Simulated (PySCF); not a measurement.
# H3Si(SH): NMR shifts in gas and solvents

Aim: compute the NMR shifts of H3Si(SH) (`[SiH3]S`), and see what a dielectric continuum does where one was used.

Computed with PySCF 2.14.0, with density-fitted response routines of our own, on a single molecule, in the gas phase or a continuum. Atoms count from 0, in the outputs and in this text.

**What was measured.**

U. Herzog, Habilitationsschrift, TU Bergakademie Freiberg, 2002/2003 reports, for a solution: ²⁹Si shift of Si0 against TMS -54.15 ppm.

How close the calculation comes is told below.

## 1. The starting structure

6 atoms, charge 0, multiplicity 1; geometry from: GFN2-xTB. The atoms were then displaced at random by about 0.01 Å, so the start is not that level's minimum.

Bonds of the start (Å): Si0–S1 2.13, Si0–H2 1.44, Si0–H3 1.47, Si0–H4 1.46, S1–H5 1.32.

## 2. Geometry optimisation at PBE0-D3(BJ)/def2-TZVP

What the job is given:

```
{"job": {"xc": "PBE0", "basis": "def2-TZVP", "d3": "d3bj", "grid": 2, "shake": 0.01, "kind": "geom"}, "charge": 0, "multiplicity": 1}
Si    -0.559660    -0.035010     0.016400
S      1.388820     0.800010    -0.207970
H     -0.704780    -0.563530     1.348240
H     -1.406430     1.141400    -0.208570
H     -0.745710    -1.056370    -1.005810
H      2.051930    -0.316520     0.013050
```

Launch:

```console
OMP_NUM_THREADS=1 python probes_run.py task.json out
```

This one command runs all jobs of the session in turn.

What it wrote:

```text
step   0  E = -689.86258211  max force = 0.014595
step   1  E = -689.86483084  max force = 0.003479
step   2  E = -689.86489574  max force = 0.000880
step   3  E = -689.86489864  max force = 0.000259
optimisation converged
```

Run time: 15 s. Hardware: 1 thread of Arm Neoverse N1, shared host; peak memory 0.4 GiB.

Step by step:

| step | energy from step 0 (eV) | largest force component (eV/Å) |
| --- | --- | --- |
| 0 | 0.0000 | 0.7505 |
| 1 | -0.0612 | 0.1789 |
| 2 | -0.0630 | 0.0453 |
| 3 | -0.0630 | 0.0133 |

Distances of close pairs at the start and the end, largest changes first:

| bond | before (Å) | after (Å) | change (Å) |
| --- | --- | --- | --- |
| Si0–H2 | 1.440 | 1.485 | +0.045 |
| Si0–H4 | 1.457 | 1.485 | +0.028 |
| S1–H5 | 1.317 | 1.343 | +0.026 |
| Si0–H3 | 1.467 | 1.482 | +0.016 |
| Si0–S1 | 2.132 | 2.136 | +0.004 |

The end geometry stands in the next job.

```
                         at the end point                 value
  point group (found at 0.08 Å tolerance)                    Cs
rotational constants (GHz, main isotopes)  65.970, 6.307, 6.170
                        dipole moment (D)                  1.05
```

## 3. Nuclear shieldings: PBE0/pcSseg-2

What the job is given:

```
{"job": {"kind": "nmr", "xc": "PBE0", "basis": "pcSseg-2"}, "charge": 0, "multiplicity": 1}
Si    -0.486861    -0.096401     0.005802
S      1.464863     0.745820    -0.205501
H     -0.695505    -0.661017     1.363169
H     -1.416057     1.036509    -0.219028
H     -0.734500    -1.162201    -0.998005
H      2.110396    -0.409180     0.027402
```

With the program's defaults for keys left out, this is: GIAO PBE0/pcSseg-2 NMR shielding, non-relativistic, gas phase.

What it wrote:

```text
coarse grid: 5728 points
cycle   1  E = -689.8545299393  dE = -1.114e-01  |g| = 2.099e-01  |ddm| = 1.732e+00
cycle   2  E = -689.8554641210  dE = -9.342e-04  |g| = 2.030e-01  |ddm| = 4.161e-01
cycle   3  E = -689.8665362160  dE = -1.107e-02  |g| = 2.636e-02  |ddm| = 2.230e-01
cycle   4  E = -689.8666409015  dE = -1.047e-04  |g| = 3.546e-03  |ddm| = 2.170e-02
cycle   5  E = -689.8666430195  dE = -2.118e-06  |g| = 2.292e-03  |ddm| = 5.793e-03
final grid: 45160 points
cycle   6  E = -689.8751059416  dE = -1.909e-05  |g| = 3.928e-03  |ddm| = 1.519e-02
cycle   7  E = -689.8751060372  dE = -9.561e-08  |g| = 3.659e-03  |ddm| = 6.288e-03
cycle   8  E = -689.8751090536  dE = -3.016e-06  |g| = 1.975e-04  |ddm| = 3.299e-03
cycle   9  E = -689.8751090636  dE = -9.959e-09  |g| = 6.727e-05  |ddm| = 2.527e-04
cycle  10  E = -689.8751090648  dE = -1.216e-09  |g| = 2.076e-05  |ddm| = 7.596e-05
cycle  11  E = -689.8751090649  dE = -8.981e-11  |g| = 2.572e-06  |ddm| = 1.774e-05
converged SCF energy = -689.8751090649

GIAO shielding tensors (ppm)
atom      isotropic    diamagn.    paramagn.     s11        s22        s33       span
  0 Si     399.288     878.067    -478.779    350.941    397.523    449.401     98.460
  1 S      771.146    1056.703    -285.557    650.255    722.219    940.964    290.708
  2 H       26.639      28.652      -2.013     22.886     24.789     32.242      9.356
  3 H       26.760      28.560      -1.800     23.796     24.618     31.867      8.071
  4 H       26.638      28.630      -1.992     22.885     24.789     32.240      9.355
  5 H       31.360      30.283       1.077     23.408     27.688     42.985     19.577
```

Wall time 13 s (1 thread of Arm Neoverse N1, shared host); peak memory 0.54 GiB.

The references, computed at this level on geometries of the same kind, shield at (ppm): ¹H TMS 31.52, ²⁹Si TMS 342.2, ³³S CS2 513. Their shielding less the atom's gives the shift. The references are single molecules in the gas phase. Atoms listed in one row are averaged.

```
     atoms                        environment  σ (ppm)  δ (ppm)  measured
H2, H3, H4  hydrogen on a silicon bonded to S    26.68     4.84         –
        H5  hydrogen on a sulfur bonded to Si    31.36     0.16         –
       Si0           silicon bonded to S, 3 H    399.3    -57.1     -54.1
        S1             sulfur bonded to Si, H      771     -258         –
```

Sources of the measured values: solution; U. Herzog, Habilitationsschrift, TU Bergakademie Freiberg, 2002/2003, against TMS.

The run also stored atomic charges by several schemes (e):

```csv
atoms,Mulliken,IAO,Hirshfeld,ESP fit
Si0,0.52,0.55,0.29,0.23
S1,-0.25,-0.31,-0.13,-0.31
```

Mayer bond orders: Si0–S1 1.02.

The fields below are evaluated on a grid from the run's orbitals.

Frontier orbitals at PBE0/pcSseg-2, with the share of their density that lies nearest to each atom:

| orbital | energy (eV) | lies on |
| --- | --- | --- |
| HOMO | -7.54 | S1 76 %; H5 10 % |
| LUMO | -0.08 | H5 25 %; S1 22 %; H2, H3, H4 about 14 % each |

ELF in a plane through or near 4 of the atoms.

Ten even steps from '0' (0.00) to '9' (1.00):
```
0000000000000000000000000000
0000000000000000000000000000
0000000000000000000000000000
0000001333210000256410000000
0000024777641003899993000000
0000046899864006999998300000
0000147885565217999999500000
0000036726437637999999500000
0000035625348611289996200000
0000157986478156715541000000
0000179999567056602210000000
0000289999433101121000000000
0000179997101233431000000000
0000025662000122220000000000
0000001210000011100000000000
0000000000000000000000000000
0000000000000000000000000000
0000000000000000000000000000
0000000000000000000000000000
0000000000000000000000000000
```
The map spans 9.3 Å across and 7.6 Å up, centred on the molecule. Atoms in the plane (x, y in Å): Si0 (0.5, 0.0), S1 (-1.4, 0.8), H3 (1.4, 1.2), H5 (-2.1, -0.4).

On the surface of density 0.002 e/bohr³ the electrostatic potential runs, from the 1st to the 99th percentile, from -0.77 V near S1 to 1.49 V near H5.

## 4. Shielding tensors: KT3/pcSseg-2

Same as in step 3 but for these lines:

```diff
@@ -1,2 +1,2 @@
-{"job": {"kind": "nmr", "xc": "PBE0", "basis": "pcSseg-2"}, "charge": 0, "multiplicity": 1}
+{"job": {"kind": "nmr", "xc": "KT3", "basis": "pcSseg-2", "pop": false}, "charge": 0, "multiplicity": 1}
 Si    -0.486861    -0.096401     0.005802
```

With the program's defaults for keys left out, this is: GIAO KT3/pcSseg-2 NMR shielding, non-relativistic, gas phase.

What it wrote:

```text
coarse grid: 5728 points
cycle   1  E = -695.2471501634  dE = -8.061e-02  |g| = 2.627e-01  |ddm| = 1.751e+00
cycle   2  E = -695.2362704253  dE =  1.088e-02  |g| = 3.286e-01  |ddm| = 6.308e-01
cycle   3  E = -695.2656182012  dE = -2.935e-02  |g| = 4.228e-02  |ddm| = 3.867e-01
cycle   4  E = -695.2662043940  dE = -5.862e-04  |g| = 1.236e-02  |ddm| = 6.196e-02
cycle   5  E = -695.2662501852  dE = -4.579e-05  |g| = 3.842e-03  |ddm| = 1.594e-02
cycle   6  E = -695.2662542466  dE = -4.061e-06  |g| = 7.213e-04  |ddm| = 3.626e-03
final grid: 45160 points
cycle   7  E = -695.2965721515  dE = -1.082e-04  |g| = 1.192e-02  |ddm| = 1.818e-02
cycle   8  E = -695.2965734999  dE = -1.348e-06  |g| = 6.472e-03  |ddm| = 7.511e-03
cycle   9  E = -695.2965771510  dE = -3.651e-06  |g| = 2.525e-03  |ddm| = 6.657e-03
cycle  10  E = -695.2965790232  dE = -1.872e-06  |g| = 2.667e-04  |ddm| = 2.876e-03
cycle  11  E = -695.2965790436  dE = -2.045e-08  |g| = 5.187e-05  |ddm| = 3.459e-04
cycle  12  E = -695.2965790444  dE = -7.342e-10  |g| = 2.479e-05  |ddm| = 7.849e-05
converged SCF energy = -695.2965790444

GIAO shielding tensors (ppm)
atom      isotropic    diamagn.    paramagn.     s11        s22        s33       span
  0 Si     415.593     880.500    -464.907    367.914    412.812    466.052     98.139
  1 S      763.210    1058.726    -295.516    651.792    712.578    925.259    273.467
  2 H       26.793      29.020      -2.228     23.070     24.974     32.334      9.264
  3 H       26.994      28.937      -1.942     24.159     24.866     31.957      7.798
  4 H       26.792      28.994      -2.202     23.070     24.973     32.333      9.263
  5 H       31.653      30.640       1.013     23.828     28.222     42.909     19.081
```

Run time: 10 s. Hardware: 1 thread of Arm Neoverse N1, shared host; peak memory 0.54 GiB.

Key values: δ Si0 -56.2, S1 -228, H2 4.77, H5 -0.02 ppm (means over like atoms).

## 5. Nuclear shieldings: wB97X-D/pcSseg-2

Same as in step 4 but for these lines:

```diff
@@ -1,2 +1,2 @@
-{"job": {"kind": "nmr", "xc": "KT3", "basis": "pcSseg-2", "pop": false}, "charge": 0, "multiplicity": 1}
+{"job": {"kind": "nmr", "xc": "wB97X-D", "basis": "pcSseg-2", "pop": false}, "charge": 0, "multiplicity": 1}
 Si    -0.486861    -0.096401     0.005802
```

With the program's defaults for keys left out, this is: GIAO wB97X-D/pcSseg-2 NMR shielding, non-relativistic, gas phase.

What it wrote:

```text
coarse grid: 5728 points
cycle   1  E = -690.1075870045  dE = -1.636e-01  |g| = 2.523e-01  |ddm| = 1.713e+00
cycle   2  E = -690.1211253653  dE = -1.354e-02  |g| = 1.789e-01  |ddm| = 4.109e-01
cycle   3  E = -690.1284529404  dE = -7.328e-03  |g| = 2.169e-02  |ddm| = 1.618e-01
cycle   4  E = -690.1285624252  dE = -1.095e-04  |g| = 5.677e-03  |ddm| = 2.530e-02
cycle   5  E = -690.1285764715  dE = -1.405e-05  |g| = 1.346e-03  |ddm| = 1.087e-02
cycle   6  E = -690.1285772081  dE = -7.365e-07  |g| = 3.189e-04  |ddm| = 2.573e-03
final grid: 45160 points
cycle   7  E = -690.1395411049  dE = -5.058e-05  |g| = 3.995e-03  |ddm| = 2.011e-02
cycle   8  E = -690.1395425029  dE = -1.398e-06  |g| = 2.171e-03  |ddm| = 3.659e-03
cycle   9  E = -690.1395430530  dE = -5.501e-07  |g| = 2.256e-04  |ddm| = 1.601e-03
cycle  10  E = -690.1395430720  dE = -1.909e-08  |g| = 1.019e-04  |ddm| = 3.629e-04
cycle  11  E = -690.1395430745  dE = -2.413e-09  |g| = 1.297e-05  |ddm| = 1.023e-04
cycle  12  E = -690.1395430746  dE = -1.270e-10  |g| = 4.735e-06  |ddm| = 3.612e-05
converged SCF energy = -690.1395430746

GIAO shielding tensors (ppm)
atom      isotropic    diamagn.    paramagn.     s11        s22        s33       span
  0 Si     398.793     877.882    -479.089    351.674    397.236    447.469     95.795
  1 S      767.753    1057.034    -289.282    642.478    719.176    941.604    299.126
  2 H       26.830      28.749      -1.919     23.121     24.999     32.369      9.248
  3 H       26.910      28.631      -1.720     23.927     24.778     32.026      8.099
  4 H       26.829      28.726      -1.896     23.120     24.999     32.368      9.248
  5 H       31.507      30.411       1.096     23.605     27.818     43.098     19.493
```

Run time: 10 s. Hardware: 1 thread of Arm Neoverse N1, shared host; peak memory 0.59 GiB.

Key values: δ Si0 -57.3, S1 -257, H2 4.78, H5 0.13 ppm (means over like atoms).

## 6. Shielding tensors: B97-2/pcSseg-2

Same as in step 5 but for these lines:

```diff
@@ -1,2 +1,2 @@
-{"job": {"kind": "nmr", "xc": "wB97X-D", "basis": "pcSseg-2", "pop": false}, "charge": 0, "multiplicity": 1}
+{"job": {"kind": "nmr", "xc": "B97-2", "basis": "pcSseg-2", "pop": false}, "charge": 0, "multiplicity": 1}
 Si    -0.486861    -0.096401     0.005802
```

With the program's defaults for keys left out, this is: GIAO B97-2/pcSseg-2 NMR shielding, non-relativistic, gas phase.

What it wrote:

```text
coarse grid: 5728 points
cycle   1  E = -690.1632891889  dE = -1.100e-01  |g| = 2.096e-01  |ddm| = 1.738e+00
cycle   2  E = -690.1630242026  dE =  2.650e-04  |g| = 2.228e-01  |ddm| = 4.537e-01
cycle   3  E = -690.1765371793  dE = -1.351e-02  |g| = 1.934e-02  |ddm| = 2.394e-01
cycle   4  E = -690.1765983875  dE = -6.121e-05  |g| = 4.187e-03  |ddm| = 1.854e-02
cycle   5  E = -690.1766020247  dE = -3.637e-06  |g| = 2.559e-03  |ddm| = 6.675e-03
final grid: 45160 points
cycle   6  E = -690.1843121605  dE = -2.476e-05  |g| = 4.028e-03  |ddm| = 1.740e-02
cycle   7  E = -690.1843121112  dE =  4.924e-08  |g| = 3.135e-03  |ddm| = 5.495e-03
cycle   8  E = -690.1843148067  dE = -2.695e-06  |g| = 6.985e-04  |ddm| = 3.423e-03
cycle   9  E = -690.1843149121  dE = -1.054e-07  |g| = 7.110e-05  |ddm| = 5.761e-04
cycle  10  E = -690.1843149129  dE = -8.324e-10  |g| = 2.630e-05  |ddm| = 8.218e-05
converged SCF energy = -690.1843149129

GIAO shielding tensors (ppm)
atom      isotropic    diamagn.    paramagn.     s11        s22        s33       span
  0 Si     404.010     878.279    -474.269    357.016    402.271    452.744     95.729
  1 S      765.756    1057.236    -291.479    645.652    715.596    936.020    290.368
  2 H       26.824      28.870      -2.046     23.115     24.990     32.367      9.252
  3 H       26.964      28.777      -1.813     24.029     24.834     32.028      7.998
  4 H       26.823      28.846      -2.022     23.114     24.989     32.366      9.252
  5 H       31.511      30.440       1.072     23.630     27.884     43.020     19.390
```

Run time: 7.7 s. Hardware: 1 thread of Arm Neoverse N1, shared host; peak memory 0.58 GiB.

This run: δ Si0 -55.6, S1 -249, H2 4.77, H5 0.12 ppm (means over like atoms).

## 7. Shielding tensors: WP04/pcSseg-2 in chloroform

Same as in step 6 but for these lines:

```diff
@@ -1,2 +1,2 @@
-{"job": {"kind": "nmr", "xc": "B97-2", "basis": "pcSseg-2", "pop": false}, "charge": 0, "multiplicity": 1}
+{"job": {"kind": "nmr", "xc": "WP04", "basis": "pcSseg-2", "pop": false, "solvent": "chloroform"}, "charge": 0, "multiplicity": 1}
 Si    -0.486861    -0.096401     0.005802
```

Method: GIAO WP04/pcSseg-2 NMR shielding, non-relativistic, IEF-PCM chloroform.

What it wrote:

```text
coarse grid: 5728 points
cycle   1  E = -697.4079174928  dE = -1.231e-01  |g| = 3.569e-01  |ddm| = 1.761e+00
cycle   2  E = -697.4049588777  dE =  2.959e-03  |g| = 3.664e-01  |ddm| = 6.851e-01
cycle   3  E = -697.4349119064  dE = -2.995e-02  |g| = 3.329e-02  |ddm| = 3.678e-01
cycle   4  E = -697.4351455739  dE = -2.337e-04  |g| = 8.966e-03  |ddm| = 3.541e-02
cycle   5  E = -697.4351618765  dE = -1.630e-05  |g| = 2.804e-03  |ddm| = 1.062e-02
cycle   6  E = -697.4351639687  dE = -2.092e-06  |g| = 3.812e-04  |ddm| = 2.390e-03
final grid: 45160 points
cycle   7  E = -697.4436327054  dE = -1.776e-05  |g| = 2.132e-03  |ddm| = 1.415e-02
cycle   8  E = -697.4436325950  dE =  1.103e-07  |g| = 1.994e-03  |ddm| = 3.438e-03
cycle   9  E = -697.4436334059  dE = -8.109e-07  |g| = 2.207e-04  |ddm| = 1.915e-03
cycle  10  E = -697.4436334197  dE = -1.376e-08  |g| = 6.087e-05  |ddm| = 2.863e-04
cycle  11  E = -697.4436334206  dE = -8.928e-10  |g| = 8.752e-06  |ddm| = 5.751e-05
converged SCF energy = -697.4436334206

GIAO shielding tensors (ppm)
atom      isotropic    diamagn.    paramagn.     s11        s22        s33       span
  0 Si     378.370     880.050    -501.680    332.958    377.561    424.591     91.633
  1 S      720.330    1060.940    -340.610    601.090    662.174    897.726    296.636
  2 H       27.576      29.591      -2.015     24.067     25.782     32.880      8.812
  3 H       27.764      29.477      -1.712     24.905     25.690     32.699      7.795
  4 H       27.575      29.559      -1.984     24.067     25.781     32.879      8.812
  5 H       31.527      30.669       0.859     23.907     27.873     42.801     18.894
```

Wall time 8.2 s (1 thread of Arm Neoverse N1, shared host); peak memory 0.55 GiB.

In short: δ Si0 -49.3, S1 -241, H2 4.23, H5 0.34 ppm (means over like atoms).

## 8. Shielding tensors: wB97X-D/pcSseg-2 in chloroform

What the job is given:

```
{"job": {"kind": "nmr", "xc": "wB97X-D", "basis": "pcSseg-2", "pop": false, "solvent": "chloroform"}, "charge": 0, "multiplicity": 1}
Si    -0.486861    -0.096401     0.005802
S      1.464863     0.745820    -0.205501
H     -0.695505    -0.661017     1.363169
H     -1.416057     1.036509    -0.219028
H     -0.734500    -1.162201    -0.998005
H      2.110396    -0.409180     0.027402
```

Level: GIAO wB97X-D/pcSseg-2 NMR shielding, non-relativistic, IEF-PCM chloroform.

What it wrote:

```text
coarse grid: 5728 points
cycle   1  E = -690.1126563610  dE = -1.684e-01  |g| = 2.371e-01  |ddm| = 1.712e+00
cycle   2  E = -690.1259554083  dE = -1.330e-02  |g| = 1.528e-01  |ddm| = 3.656e-01
cycle   3  E = -690.1308884146  dE = -4.933e-03  |g| = 2.154e-02  |ddm| = 1.359e-01
cycle   4  E = -690.1309965158  dE = -1.081e-04  |g| = 5.406e-03  |ddm| = 2.449e-02
cycle   5  E = -690.1310105790  dE = -1.406e-05  |g| = 1.150e-03  |ddm| = 1.086e-02
cycle   6  E = -690.1310112447  dE = -6.656e-07  |g| = 2.905e-04  |ddm| = 2.639e-03
final grid: 45160 points
cycle   7  E = -690.1419696447  dE = -5.056e-05  |g| = 4.043e-03  |ddm| = 2.001e-02
cycle   8  E = -690.1419711189  dE = -1.474e-06  |g| = 2.164e-03  |ddm| = 3.632e-03
cycle   9  E = -690.1419716328  dE = -5.139e-07  |g| = 2.022e-04  |ddm| = 1.544e-03
cycle  10  E = -690.1419716505  dE = -1.764e-08  |g| = 8.959e-05  |ddm| = 3.504e-04
cycle  11  E = -690.1419716522  dE = -1.787e-09  |g| = 1.240e-05  |ddm| = 9.630e-05
cycle  12  E = -690.1419716524  dE = -1.422e-10  |g| = 4.055e-06  |ddm| = 4.120e-05
converged SCF energy = -690.1419716524

GIAO shielding tensors (ppm)
atom      isotropic    diamagn.    paramagn.     s11        s22        s33       span
  0 Si     398.294     877.806    -479.512    351.593    396.885    446.405     94.812
  1 S      777.619    1057.429    -279.810    662.165    726.971    943.719    281.555
  2 H       26.810      28.685      -1.875     23.097     24.974     32.359      9.262
  3 H       26.895      28.580      -1.686     23.868     24.785     32.031      8.163
  4 H       26.809      28.662      -1.853     23.096     24.974     32.358      9.262
  5 H       30.858      30.030       0.829     22.868     26.855     42.852     19.984
```

Run time: 11 s. Hardware: 1 thread of Arm Neoverse N1, shared host; peak memory 0.56 GiB.

Key values: δ Si0 -57.0, S1 -267, H2 4.78, H5 0.76 ppm (means over like atoms).

## 9. Comparing the runs: NMR shifts

Shifts (ppm), means over like atoms, with basis size and wall time:

```
                           run    H2     H5    Si0    S1  functions   time
                 PBE0/pcSseg-2  4.84   0.16  -57.1  -258        142   13 s
                  KT3/pcSseg-2  4.77  -0.02  -56.2  -228        142   10 s
              wB97X-D/pcSseg-2  4.78   0.13  -57.3  -257        142   10 s
                B97-2/pcSseg-2  4.77   0.12  -55.6  -249        142  7.7 s
   WP04/pcSseg-2 in chloroform  4.23   0.34  -49.3  -241        142  8.2 s
wB97X-D/pcSseg-2 in chloroform  4.78   0.76  -57.0  -267        142   11 s
                      measured     –      –  -54.1     –          –      –
```

Measured: solution; U. Herzog, Habilitationsschrift, TU Bergakademie Freiberg, 2002/2003.

## 10. Summary of results

```
                                                              quantity                   value
                                                           point group                      Cs
                                  rotational constants (main isotopes)   65.97, 6.31, 6.17 GHz
¹H shifts against TMS (PBE0/pcSseg-2, means over atoms taken as alike)          4.84, 0.16 ppm
                               ²⁹Si shifts against TMS (PBE0/pcSseg-2)               -57.1 ppm
                                ³³S shifts against CS2 (PBE0/pcSseg-2)                -258 ppm
                              measured, and computed on the same scale  Si0 δ -54.1, -57.1 ppm
                                 surface potential, 1st and 99th percentile      -0.77 V and 1.49 V
                      range of the shift of S1 (wB97X-D/pcSseg-2 runs)        -267 to -257 ppm
```

**Reading.** The optimisation took 3 steps and gained 0.063 eV; among the close pairs (by a distance rule), Si0–H2 changed most, from 1.440 to 1.485 Å. At PBE0/pcSseg-2: The widest tensor belongs to S1: span 291 ppm, with a paramagnetic part of -286 ppm. The one measured ²⁹Si shift is missed by -2.9 ppm (computed less measured, unscaled). Vibration, temperature and solvent are missing from the calculation, so part of the miss against the measured shifts is not the functional's. At one level, wB97X-D/pcSseg-2: In ppm, S1 moves most: its shift spreads over 10 ppm, from -267 (wB97X-D/pcSseg-2 in chloroform) to -257 (wB97X-D/pcSseg-2).
